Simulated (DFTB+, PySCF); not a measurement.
How well does each level of theory give the bulk modulus B0 of diamond?

Reference value: 455 GPa (measured, 0 K value with the zero-point phonon effect removed; as tabulated in Mejia-Rodriguez and Trickey (2018), arXiv:1807.09216).

| level (code) | value (GPa) | cell (Å³/atom) | error (%) |
|---|---|---|---|
| DFTB cp2k-nonscc (DFTB+) | 484 | 5.68 | +6.4 |
| Hartree–Fock (PySCF) | 493 ± 15 | 5.63 | +8.4 |
| MP2 (PySCF) | 458 ± 14 | 5.58 | +0.7 |

Of these levels MP2 (+0.7 %) comes nearest. Hartree–Fock (+8.4 %) and DFTB (+6.4 %) are both too stiff, and the bar on Hartree–Fock is too wide to say which of the two is farther off. Of these only MP2 lands within 5 %.

A ± on a computed value is a rough bar: the spread of its extrapolation, a floor set from checks against published values, or a statistical error. DFTB cp2k-nonscc: this tight-binding set is not self-consistent in the charges. Each level is taken at its own relaxed cell.

Differences are worked out from the printed values.
